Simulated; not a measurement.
# C2H2O2: functionals against CCSD(T) at one geometry

The atoms stand at a structure displaced at random from a GFN2-xTB minimum. How far do the functionals agree with CCSD(T) there?

Method: single points in def2-TZVPP; program: unnamed code, Gaussian basis.

Correlated methods freeze the cores. B3LYP uses VWN-RPA correlation.

## 1. The system as given

6 atoms, charge 0, spin multiplicity 1.

Atoms are counted from 1 here; the program's logs count them from 0.

Bond lengths: O1–C2 0.971 Å, C2–C3 1.519 Å, C2–O4 1.259 Å, C3–O4 1.220 Å, C3–H5 1.046 Å, C3–H6 0.939 Å. Angles: O1–C2–C3 135.8°, O1–C2–O4 158.1°, C3–C2–O4 51.1°, C2–C3–O4 53.4°, C2–C3–H5 123.8°, C2–C3–H6 119.9°, O4–C3–H5 96.4°, O4–C3–H6 127.5°, H5–C3–H6 115.9°, C2–O4–C3 75.5°.

As a file:

```mol
C2H2O2
  3D, bonds by distance, orders not assigned

  6  6  0  0  0  0  0  0  0  0999 V2000
   -0.6453   -1.5611    0.8386 O   0  0
   -0.5988   -0.8447    0.1854 C   0  0
    0.1898    0.4450    0.0383 C   0  0
   -0.2563   -0.2421   -0.8660 O   0  0
    1.1711    0.4898   -0.3222 H   0  0
   -0.1616    1.2490    0.3726 H   0  0
  1  2  8  0
  2  3  8  0
  2  4  8  0
  3  4  8  0
  3  5  8  0
  3  6  8  0
M  END
```

## 2. CCSD(T)/def2-TZVPP

Contents of run/in.yaml:

```yaml
crystal:
  periodic: [false, false, false]
  atoms:
    - {symbol: O, position_ang: [-0.645300, -1.561100, 0.838600]}
    - {symbol: C, position_ang: [-0.598800, -0.844700, 0.185400]}
    - {symbol: C, position_ang: [0.189800, 0.445000, 0.038300]}
    - {symbol: O, position_ang: [-0.256300, -0.242100, -0.866000]}
    - {symbol: H, position_ang: [1.171100, 0.489800, -0.322200]}
    - {symbol: H, position_ang: [-0.161600, 1.249000, 0.372600]}
basis:
  gaussian: {orbitals: def2-TZVPP}
correlation: {method: ccsd_t}
output: {forces: true}
```

The command line of these runs was not kept.

Output:

```text
Functional definition: HF
  name "HF"
  cite "Fock, Z. Phys. 61, 126 (1930) doi:10.1007/BF01340294"
  parent pbe
  exchange = exact_x
  correlation = 0
947 factors; integrals over basis functions are off by at most 9.6e-4 eV
mean field evaluation 1: about -6157.6962 eV, gradient 4.0e1 eV
mean field evaluation 2: about -6157.7029 eV, gradient 4.0e1 eV
mean field evaluation 4: about -6160.4456 eV, gradient 3.2e0 eV
mean field evaluation 8: about -6160.4797 eV, gradient 1.5e-1 eV
mean field evaluation 16: about -6160.4688 eV, gradient 1.0e0 eV
mean field -6160.47983280 eV, -226.3934581321 hartree, gradient 2.6e-6 eV, S^2 0.000000; 0 other end points of the search recorded, 0 dependent functions left out
4 core orbitals not correlated: weight in the atoms' cores, before any rotation towards them, 1.000 or more for the frozen orbitals, at most 0.000 for the correlated occupied ones
reference -6160.47983280 eV, -226.3934581321 hartree; 11, 11 occupied and 137, 137 virtual orbitals, 947 factors
second order -20.40338588 eV of doubles, -0.00000000 eV of singles
cycle   1  -20.16161850 eV  change    2.4e-1 eV  update   9.1e-2
cycle   2  -20.60915625 eV  change   -4.5e-1 eV  update   2.6e-2
cycle   3  -20.70520546 eV  change   -9.6e-2 eV  update   1.4e-2
cycle   4  -20.69009725 eV  change    1.5e-2 eV  update   4.5e-3
cycle   5  -20.68941889 eV  change    6.8e-4 eV  update   3.0e-3
cycle   6  -20.69190212 eV  change   -2.5e-3 eV  update   1.4e-3
cycle   7  -20.69129089 eV  change    6.1e-4 eV  update   6.4e-4
cycle   8  -20.69133501 eV  change   -4.4e-5 eV  update   2.8e-4
cycle   9  -20.69145009 eV  change   -1.2e-4 eV  update   1.3e-4
cycle  10  -20.69136976 eV  change    8.0e-5 eV  update   4.9e-5
cycle  11  -20.69142817 eV  change   -5.8e-5 eV  update   1.9e-5
cycle  12  -20.69142847 eV  change   -3.0e-7 eV  update   5.1e-6
cycle  13  -20.69143066 eV  change   -2.2e-6 eV  update   2.2e-6
perturbative correction -0.82129665 eV, -0.0301820953 hartree
the calculation of the forces begins
Total energy: -6181.99256011 eV, -227.1840362789 hartree
Atom 0 at    -0.645300    -1.561100     0.838600 Å, force    -5.003189   -33.773822    26.604327 eV/Å
Atom 1 at    -0.598800    -0.844700     0.185400 Å, force     6.605384    31.796595   -22.074183 eV/Å
Atom 2 at     0.189800     0.445000     0.038300 Å, force     8.448456     2.166289     7.700378 eV/Å
Atom 3 at    -0.256300    -0.242100    -0.866000 Å, force    -9.522327    -8.381525   -15.643203 eV/Å
Atom 4 at     1.171100     0.489800    -0.322200 Å, force     2.925440     1.069308     1.800693 eV/Å
Atom 5 at    -0.161600     1.249000     0.372600 Å, force    -3.453763     7.123157     1.611989 eV/Å
Dipole moment:    -0.102408     0.083254    -0.072903 e Å
```

Run time: 67 s. Hardware: 4 threads, shared host; peak memory 2 GiB.

## 3. PBE0-D4/def2-TZVPP

Edit run/in.yaml of step 2 so:

```diff
@@ -11,3 +11,3 @@
   gaussian: {orbitals: def2-TZVPP}
-correlation: {method: ccsd_t}
-output: {forces: true}
+hamiltonian: {xc: pbe0, dispersion: d4}
+output: {forces: true, orbitals: {seedname: orbitals}}
```

The log in run was not kept; the run's report gives a total energy of -6187.207342 eV.

It took 0.95 s on 4 threads, shared host; peak memory 0.24 GiB.

## 4. wB97M-V/def2-TZVPP

Edit run/in.yaml of step 3 so:

```diff
@@ -11,3 +11,3 @@
   gaussian: {orbitals: def2-TZVPP}
-hamiltonian: {xc: pbe0, dispersion: d4}
-output: {forces: true, orbitals: {seedname: orbitals}}
+hamiltonian: {xc: {name: wB97M-V}}
+output: {forces: true}
```

Output:

```text
Functional definition: wB97M-V
  name "wB97M-V"
  cite "Mardirossian & Head-Gordon, J. Chem. Phys. 144, 214110 (2016) doi:10.1063/1.4952647"
  cite "Becke, J. Chem. Phys. 107, 8554 (1997) doi:10.1063/1.475007"
  cite "Vydrov & Van Voorhis, J. Chem. Phys. 133, 244103 (2010) doi:10.1063/1.3521275"
  # Of w^i u^j: cxij and so on, Table III.
  parameter omega = 0.3/bohr
  parameter cx = 0.15
  parameter cx01 = 1.007
  parameter cx10 = 0.259
  parameter css00 = 0.443
  parameter css04 = -1.437
  parameter css10 = -4.535
  parameter css20 = -3.390
  parameter css43 = 4.278
  parameter cos00 = 1.000
  parameter cos10 = 1.358
  parameter cos20 = 2.924
  parameter cos21 = -8.812
  parameter cos60 = -1.390
  parameter cos61 = 9.142
  parameter b = 6.0
  parameter c = 0.01
  gx(w, u) = 1 - cx + cx01*u + cx10*w
  gss(w, u) = css00 + css04*u^4 + css10*w + css20*w^2 + css43*w^4*u^3
  gos(w, u) = cos00 + cos10*w + (cos20 + cos21*u)*w^2 + (cos60 + cos61*u)*w^6
  exchange = spin_sum(e_x_unif_sr(omega)*gx(b97_w, b97_u_x)) + cx*exact_x_sr(omega) + exact_x_lr(omega)
  correlation = spin_sum(e_c_pw_mod_same_spin*gss(b97_w, b97_u_same))
      + integral(e_c_pw_mod_opposite_spin*gos(b97_w_opposite, b97_u_opposite)) + vv10(b, c)
780 factors; their error is unknown
174 factors; integrals over basis functions are off by at most 8.8e-6 eV
mean field evaluation 1: about -6187.3893 eV, gradient 5.4e1 eV
mean field evaluation 2: about -6189.1523 eV, gradient 4.5e1 eV
mean field evaluation 4: about -6192.0039 eV, gradient 1.8e0 eV
mean field evaluation 8: about -6192.0128 eV, gradient 7.7e-2 eV
mean field evaluation 16: about -6192.0135 eV, gradient 8.2e-4 eV
mean field -6192.01348059 eV, -227.5522983142 hartree, gradient 7.1e-5 eV, S^2 0.000000; 0 other end points of the search recorded, 0 dependent functions left out
the calculation of the forces begins
reference -6192.01351261 eV, -227.5522994910 hartree; 15, 15 occupied and 137, 137 virtual orbitals, 780 factors
Total energy: -6192.01351261 eV, -227.5522994910 hartree
Atom 0 at    -0.645300    -1.561100     0.838600 Å, force    -4.917067   -32.984538    26.064261 eV/Å
Atom 1 at    -0.598800    -0.844700     0.185400 Å, force     6.622681    31.210647   -21.930749 eV/Å
Atom 2 at     0.189800     0.445000     0.038300 Å, force     8.251130     1.977411     7.520897 eV/Å
Atom 3 at    -0.256300    -0.242100    -0.866000 Å, force    -9.456537    -8.331847   -15.037022 eV/Å
Atom 4 at     1.171100     0.489800    -0.322200 Å, force     2.900176     1.067944     1.771335 eV/Å
Atom 5 at    -0.161600     1.249000     0.372600 Å, force    -3.400383     7.060384     1.611277 eV/Å
Dipole moment:    -0.109672     0.079558    -0.075013 e Å
```

Wall time 3 s (4 threads, shared host); peak memory 0.31 GiB.

## 5. r2SCAN-D4/def2-TZVPP

Edit run/in.yaml of step 4 so:

```diff
@@ -11,3 +11,3 @@
   gaussian: {orbitals: def2-TZVPP}
-hamiltonian: {xc: {name: wB97M-V}}
+hamiltonian: {xc: r2scan, dispersion: d4}
 output: {forces: true}
```

The log in run was not kept; the run's report gives a total energy of -6190.623541 eV.

It took 1.5 s on 4 threads, shared host; peak memory 0.16 GiB.

## 6. PBE-D4/def2-TZVPP

Edit run/in.yaml of step 5 so:

```diff
@@ -11,3 +11,3 @@
   gaussian: {orbitals: def2-TZVPP}
-hamiltonian: {xc: r2scan, dispersion: d4}
+hamiltonian: {xc: pbe, dispersion: d4}
 output: {forces: true}
```

Output:

```text
Functional definition: PBE
  name "PBE"
  cite "Perdew, Burke & Ernzerhof, Phys. Rev. Lett. 77, 3865 (1996) doi:10.1103/PhysRevLett.77.3865"
[... 1 set-up line as earlier in the session ...]
  parameter kappa = 0.804
  parameter beta = 0.06672455060314922
  exchange = pbe_x(kappa = kappa, mu = beta*pi^2/3)
  correlation = pbe_c(beta = beta)
780 factors; their error is unknown
mean field evaluation 1: about -6176.7550 eV, gradient 7.6e1 eV
mean field evaluation 2: about -6162.4837 eV, gradient 1.1e2 eV
mean field evaluation 4: about -6186.7810 eV, gradient 9.7e0 eV
mean field evaluation 8: about -6186.9530 eV, gradient 1.8e-1 eV
mean field evaluation 16: about -6186.9369 eV, gradient 4.5e-4 eV
mean field -6186.93688745 eV, -227.3657369572 hartree, gradient 2.5e-5 eV, S^2 0.000000; 0 other end points of the search recorded, 0 dependent functions left out
the calculation of the forces begins
reference -6186.93691671 eV, -227.3657380325 hartree; 15, 15 occupied and 137, 137 virtual orbitals, 780 factors
Total energy: -6187.01565650 eV, -227.3686316667 hartree
Atom 0 at    -0.645300    -1.561100     0.838600 Å, force    -4.823650   -33.865325    27.012319 eV/Å
Atom 1 at    -0.598800    -0.844700     0.185400 Å, force     6.067166    31.619330   -22.457098 eV/Å
Atom 2 at     0.189800     0.445000     0.038300 Å, force     8.188123     1.946907     7.473789 eV/Å
Atom 3 at    -0.256300    -0.242100    -0.866000 Å, force    -9.102132    -8.094111   -15.444659 eV/Å
Atom 4 at     1.171100     0.489800    -0.322200 Å, force     3.154958     1.079358     1.590508 eV/Å
Atom 5 at    -0.161600     1.249000     0.372600 Å, force    -3.484465     7.313842     1.825141 eV/Å
Dipole moment:    -0.098651     0.076391    -0.086456 e Å
```

Wall time 0.8 s (4 threads, shared host); peak memory 0.14 GiB.

## 7. r2SCAN0-D4/def2-TZVPP

Edit run/in.yaml of step 6 so:

```diff
@@ -11,3 +11,3 @@
   gaussian: {orbitals: def2-TZVPP}
-hamiltonian: {xc: pbe, dispersion: d4}
+hamiltonian: {xc: {name: r2SCAN0}, dispersion: d4}
 output: {forces: true}
```

The log in run was not kept; the run's report gives a total energy of -6189.876305 eV.

Run time: 1.7 s. Hardware: 4 threads, shared host; peak memory 0.26 GiB.

## 8. B3LYP-D4/def2-TZVPP

Edit run/in.yaml of step 7 so:

```diff
@@ -11,3 +11,3 @@
   gaussian: {orbitals: def2-TZVPP}
-hamiltonian: {xc: {name: r2SCAN0}, dispersion: d4}
+hamiltonian: {xc: {name: B3LYP}, dispersion: d4}
 output: {forces: true}
```

The log in run was not kept; the run's report gives a total energy of -6194.003825 eV.

Wall time 0.95 s (4 threads, shared host); peak memory 0.23 GiB.

## 9. Comparison

| method | RMS force component (eV/Å) | RMS error against CCSD(T) (eV/Å) | angle to CCSD(T) forces (°) | dipole (D) |
| --- | --- | --- | --- | --- |
| CCSD(T) | 14.972 | reference | reference | 0.72 |
| PBE0-D4 | 14.679 | 0.407 | 1.1 | 0.75 |
| wB97M-V | 14.683 | 0.314 | 0.5 | 0.74 |
| r2SCAN-D4 | 14.783 | 0.237 | 0.6 | 0.76 |
| PBE-D4 | 14.976 | 0.271 | 1.0 | 0.73 |
| r2SCAN0-D4 | 14.548 | 0.556 | 1.4 | 0.77 |
| B3LYP-D4 | 14.608 | 0.387 | 0.5 | 0.74 |

Energy less the free neutral atoms in their ground states at the same level (atoms from separate runs):

Differences are taken before rounding.

| method | rung | energy less atoms (kcal/mol) | from CCSD(T) (kcal/mol) |
| --- | --- | --- | --- |
| PBE-D4 | GGA | -475.7 | -56.0 |
| r2SCAN-D4 | meta-GGA | -450.7 | -31.0 |
| PBE0-D4 | hybrid | -455.4 | -35.6 |
| B3LYP-D4 | hybrid | -445.3 | -25.6 |
| r2SCAN0-D4 | hybrid | -435.0 | -15.3 |
| wB97M-V | range-separated hybrid | -449.9 | -30.2 |
| Hartree-Fock | wavefunction | -237.0 | +182.8 |
| MP2 | wavefunction | -446.7 | -27.0 |
| CCSD | wavefunction | -406.9 | +12.8 |
| CCSD(T) | wavefunction | -419.7 | 0 |

Cost and force error (times from a shared host):

| method | time | RMS force error (eV/Å) |
| --- | --- | --- |
| CCSD(T) | 67 s | 0 |
| PBE0-D4 | 0.95 s | 0.407 |
| wB97M-V | 3 s | 0.314 |
| r2SCAN-D4 | 1.5 s | 0.237 |
| PBE-D4 | 0.8 s | 0.271 |
| r2SCAN0-D4 | 1.7 s | 0.556 |
| B3LYP-D4 | 0.95 s | 0.387 |

## 10. What came out

```
                                  quantity                                                                                               value
energy less free atoms, CCSD(T)/def2-TZVPP                                                                                     -419.7 kcal/mol
                       RMS force component                                                              14.548 to 14.976 eV/Å over the methods
                           RMS force error  PBE0-D4 0.407, wB97M-V 0.314, r2SCAN-D4 0.237, PBE-D4 0.271, r2SCAN0-D4 0.556, B3LYP-D4 0.387 eV/Å
                    HOMO and LUMO, PBE0-D4                                                                                  -5.92 and -0.10 eV
                             T1 diagnostic                                                                                               0.013
```

In words: Against CCSD(T) the functionals' energies less atoms differ by -56.0 to -15.3 kcal/mol, PBE-D4 by -56.0 kcal/mol. The reference is not at the basis limit: in triple zeta CCSD(T) underbinds, which counts against methods that bind more; the gaps are no ranking. For forces r2SCAN-D4 does best and r2SCAN0-D4 worst. Frozen-core CCSD(T) forces in triple zeta carry basis errors of their own, and this is one geometry, so small gaps rank nothing.
